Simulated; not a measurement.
# The cluster Li4H4: single points with varied inputs

Aim: run the cluster Li4H4 under a spread of inputs, and see what each costs and gives.

Computed with an electronic-structure code, Gaussian basis. Level: the settings change from run to run.

## (1) The relaxed structure

The structure was relaxed beforehand with r2SCAN-D4 in a triple-zeta def2 set.

8 atoms, charge 0, spin multiplicity 1.

Atoms are counted from 1 here; the program's logs count them from 0.

Bond lengths: Li1–Li2 2.504 Å, Li1–Li3 2.504 Å, Li1–Li4 2.504 Å, Li1–H5 1.832 Å, Li1–H6 1.832 Å, Li1–H7 1.832 Å, Li2–Li3 2.504 Å, Li2–Li4 2.504 Å, Li2–H6 1.832 Å, Li2–H7 1.832 Å, Li2–H8 1.832 Å, Li3–Li4 2.504 Å, Li3–H5 1.832 Å, Li3–H7 1.832 Å, Li3–H8 1.832 Å, Li4–H5 1.832 Å, Li4–H6 1.832 Å, Li4–H8 1.832 Å. Angles: Li2–Li1–Li3 60.0°, Li2–Li1–Li4 60.0°, Li2–Li1–H5 92.6°, Li2–Li1–H6 46.9°, Li2–Li1–H7 46.9°, Li3–Li1–Li4 60.0°, Li3–Li1–H5 46.9°, Li3–Li1–H6 92.6°, Li3–Li1–H7 46.9°, Li4–Li1–H5 46.9°, Li4–Li1–H6 46.9°, Li4–Li1–H7 92.6°, H5–Li1–H6 93.7°, H5–Li1–H7 93.7°, H6–Li1–H7 93.7°, Li1–Li2–Li3 60.0°, Li1–Li2–Li4 60.0°, Li1–Li2–H6 46.9° and more.

## (2) r2SCAN/def2-TZVP

Options: D4 dispersion, the search for lower states set to off.

Contents of in.yaml:

```yaml
crystal:
  periodic: [false, false, false]
  atoms:
    - {symbol: Li, position_ang: [-0.355877, 0.772526, 1.275951]}
    - {symbol: Li, position_ang: [0.701644, -1.310918, 0.375064]}
    - {symbol: Li, position_ang: [0.935416, 0.850236, -0.868154]}
    - {symbol: Li, position_ang: [-1.281198, -0.311838, -0.782868]}
    - {symbol: H, position_ang: [-0.748961, 1.399179, -0.400318]}
    - {symbol: H, position_ang: [-0.998387, -0.907484, 0.926615]}
    - {symbol: H, position_ang: [1.367413, 0.332736, 0.835630]}
    - {symbol: H, position_ang: [0.379949, -0.824438, -1.361908]}
basis:
  gaussian: {orbitals: def2-TZVP}
hamiltonian: {xc: {name: r2SCAN}, dispersion: d4}
scf: {lower_state_search: off}
output: {forces: true}
```

Run with:

```sh
$ dft run in.yaml --threads 2 --pin off --events-out ev --progress --plain --max-ram 4352MiB
```

Output, shortened:

```text
Functional definition: r2SCAN
  name "r2SCAN"
  cite "Furness, Kaplan, Ning, Perdew & Sun, J. Phys. Chem. Lett. 11, 8208 (2020) doi:10.1021/acs.jpclett.0c02405"
  cite "Furness, Kaplan, Ning, Perdew & Sun, J. Phys. Chem. Lett. 11, 9248 (2020) doi:10.1021/acs.jpclett.0c03077"
  parent r2scan
[...]
692 factors; their error is unknown
[...]
mean field -884.32354135 eV, -32.4982907284 hartree, gradient 4.9e-6 eV, S^2 0.000000; 0 other end points of the search recorded, 0 dependent functions left out
[...]
reference -884.32357809 eV, -32.4982920787 hartree; 8, 8 occupied and 72, 72 virtual orbitals, 692 factors
Total energy: -884.35541269 eV, -32.4994619787 hartree
Atom 0 at    -0.355877     0.772526     1.275951 Å, force     0.001036    -0.002605    -0.004049 eV/Å
Atom 1 at     0.701644    -1.310918     0.375064 Å, force    -0.002172     0.004198    -0.001248 eV/Å
Atom 2 at     0.935416     0.850236    -0.868154 Å, force    -0.003100    -0.002736     0.002902 eV/Å
Atom 3 at    -1.281198    -0.311838    -0.782868 Å, force     0.004328     0.001115     0.002446 eV/Å
Atom 4 at    -0.748961     1.399179    -0.400318 Å, force    -0.009439     0.017857    -0.005109 eV/Å
Atom 5 at    -0.998387    -0.907484     0.926615 Å, force    -0.012753    -0.011565     0.011768 eV/Å
Atom 6 at     1.367413     0.332736     0.835630 Å, force     0.017510     0.004448     0.010611 eV/Å
Atom 7 at     0.379949    -0.824438    -1.361908 Å, force     0.004591    -0.010712    -0.017320 eV/Å
Dipole moment:    -0.000014     0.000010    -0.000021 e Å
Checks for a lower state left out: stability, starts, cluster_reference, orbital_swaps, neighbouring_geometries, increment
```

Run time: 1.1 s. Hardware: 2 threads of Arm Neoverse V2, shared host.

Largest force 0.021 eV/Å, dipole 0.00 D.

## (3) B3LYP/def2-SVPD

This run has charge +1, multiplicity 2, restricted open-shell orbitals, finite nuclei.

in.yaml, as its differences from that of step 2:

```diff
@@ -12,5 +12,6 @@
 basis:
-  gaussian: {orbitals: def2-TZVP}
-hamiltonian: {xc: {name: r2SCAN}, dispersion: d4}
-scf: {lower_state_search: off}
-output: {forces: true}
+  gaussian: {orbitals: def2-SVPD, nuclear_model: gaussian}
+total_charge: 1
+magnetization: {spin_polarized: false, initial_magnetization: 1}
+hamiltonian: {xc: {name: B3LYP}}
+scf: {omitted_lower_state_checks: [starts]}
```

The command is unchanged.

Output, shortened:

```text
Functional definition: B3LYP
  name "B3LYP"
  cite "Stephens, Devlin, Chabalowski & Frisch, J. Phys. Chem. 98, 11623 (1994) doi:10.1021/j100096a001"
  cite "Becke, Phys. Rev. A 38, 3098 (1988) doi:10.1103/PhysRevA.38.3098"
  cite "Lee, Yang & Parr, Phys. Rev. B 37, 785 (1988) doi:10.1103/PhysRevB.37.785"
  cite "Vosko, Wilk & Nusair, Can. J. Phys. 58, 1200 (1980) doi:10.1139/p80-159"
[...]
852 factors; their error is unknown
[...]
mean field -877.41455592 eV, -32.2443901970 hartree, gradient 5.2e-5 eV, S^2 0.750000; 0 other end points of the search recorded, 0 dependent functions left out
reference -877.41490025 eV, -32.2444028509 hartree; 8, 7 occupied and 72, 73 virtual orbitals, 852 factors
Total energy: -877.41490025 eV, -32.2444028509 hartree
Checks for a lower state left out: starts
```

It took 2.6 s on 2 threads of Arm Neoverse V2, shared host.

## (4) r2SCAN50/cc-pVDZ

This run has charge +1, multiplicity 2, density fitting with def2-universal-jkfit, a point charge of 1.00 e beside it.

in.yaml, as its differences from that of step 3:

```diff
@@ -12,6 +12,6 @@
 basis:
-  gaussian: {orbitals: def2-SVPD, nuclear_model: gaussian}
+  gaussian: {orbitals: cc-pVDZ, fitting: {mean_field: def2-universal-jkfit}, point_charges: [{charge: 1.00, position_ang: [4.762, -0.544, 0.690]}]}
 total_charge: 1
-magnetization: {spin_polarized: false, initial_magnetization: 1}
-hamiltonian: {xc: {name: B3LYP}}
+magnetization: {spin_polarized: true, initial_magnetization: 1}
+hamiltonian: {xc: {name: r2SCAN50}}
 scf: {omitted_lower_state_checks: [starts]}
```

Same command.

Output, shortened:

```text
Functional definition: r2SCAN50
  name "r2SCAN50"
  cite "Bursch, Neugebauer, Ehlert & Grimme, J. Chem. Phys. 156, 134105 (2022) doi:10.1063/5.0086040"
  cite "Furness, Kaplan, Ning, Perdew & Sun, J. Phys. Chem. Lett. 11, 8208 (2020) doi:10.1021/acs.jpclett.0c02405"
  cite "Furness, Kaplan, Ning, Perdew & Sun, J. Phys. Chem. Lett. 11, 9248 (2020) doi:10.1021/acs.jpclett.0c03077"
  parent r2scan
[...]
276 factors; integrals over basis functions are off by at most 3.4e-1 eV
[...]
mean field -873.11456623 eV, -32.0863684907 hartree, gradient 2.1e-6 eV, S^2 0.784809; 0 other end points of the search recorded, 0 dependent functions left out
reference -873.11462141 eV, -32.0863705185 hartree; 8, 7 occupied and 68, 69 virtual orbitals, 276 factors
Total energy: -873.11462141 eV, -32.0863705185 hartree
Checks for a lower state left out: starts
```

Wall time 4.6 s (2 threads of Arm Neoverse V2, shared host).

⟨S²⟩ 0.785.

## (5) RPA/STO-3G

Options: charge +1, multiplicity 2, restricted open-shell orbitals, a point charge of 2.00 e beside it.

in.yaml, as its differences from that of step 4:

```diff
@@ -12,6 +12,7 @@
 basis:
-  gaussian: {orbitals: cc-pVDZ, fitting: {mean_field: def2-universal-jkfit}, point_charges: [{charge: 1.00, position_ang: [4.762, -0.544, 0.690]}]}
+  gaussian: {orbitals: STO-3G, point_charges: [{charge: 2.00, position_ang: [5.979, -0.615, -0.460]}]}
 total_charge: 1
-magnetization: {spin_polarized: true, initial_magnetization: 1}
-hamiltonian: {xc: {name: r2SCAN50}}
+magnetization: {spin_polarized: false, initial_magnetization: 1}
+hamiltonian: {xc: {name: HF}}
+correlation: {method: rpa}
 scf: {omitted_lower_state_checks: [starts]}
```

Launched as before.

Output:

```text
Functional definition: HF
  name "HF"
  cite "Fock, Z. Phys. 61, 126 (1930) doi:10.1007/BF01340294"
  parent pbe
  exchange = exact_x
  correlation = 0
these checks for a lower state are left out or cut short: starts
286 factors; integrals over basis functions are off by at most 5.8e-4 eV
mean field evaluation 1: about -848.1672 eV, gradient 1.1e1 eV
mean field evaluation 2: about -848.3109 eV, gradient 1.1e1 eV
mean field evaluation 4: about -849.1845 eV, gradient 6.4e-1 eV
mean field evaluation 8: about -849.1819 eV, gradient 3.7e-1 eV
mean field evaluation 16: about -849.6489 eV, gradient 2.8e-6 eV
mean field -849.64889122 eV, -31.2240208397 hartree, gradient 8.2e-7 eV, S^2 0.750000; 0 other end points of the search recorded, 0 dependent functions left out
mean field evaluation 32: about -849.6915 eV, gradient 5.4e-2 eV
mean field evaluation 64: about -848.7666 eV, gradient 7.6e-1 eV
reference -849.64889122 eV, -31.2240208397 hartree; 8, 7 occupied and 16, 17 virtual orbitals, 286 factors
Total energy: -851.76299219 eV, -31.3017126172 hartree
Checks for a lower state left out: starts
```

It took 0.15 s on 2 threads of Arm Neoverse V2, shared host.

## (6) All runs side by side

```
           level  charge  multiplicity               geometry  functions  energy (eV)    time
r2SCAN/def2-TZVP       0             1                relaxed         80     -884.355   1.1 s
 B3LYP/def2-SVPD       1             2                relaxed         80     -877.415   2.6 s
r2SCAN50/cc-pVDZ       1             2  relaxed, point charge         76     -873.115   4.6 s
      RPA/STO-3G       1             2  relaxed, point charge         24     -851.763  0.15 s
```

## (7) Results

| quantity | value |
| --- | --- |
| runs | 4 |
| quickest | RPA/STO-3G, 0.15 s |
| slowest | r2SCAN50/cc-pVDZ, 4.6 s |

The runs differ in state or geometry as well as level, so their energies can't be set against each other. r2SCAN50/cc-pVDZ took 31 times as long as RPA/STO-3G. The jobs differ in tasks and options as well as level. At the r2SCAN-D4/def2-TZVP geometry and in the same state, runs without warnings or point charges leave forces up to 0.02 eV/Å (r2SCAN/def2-TZVP).
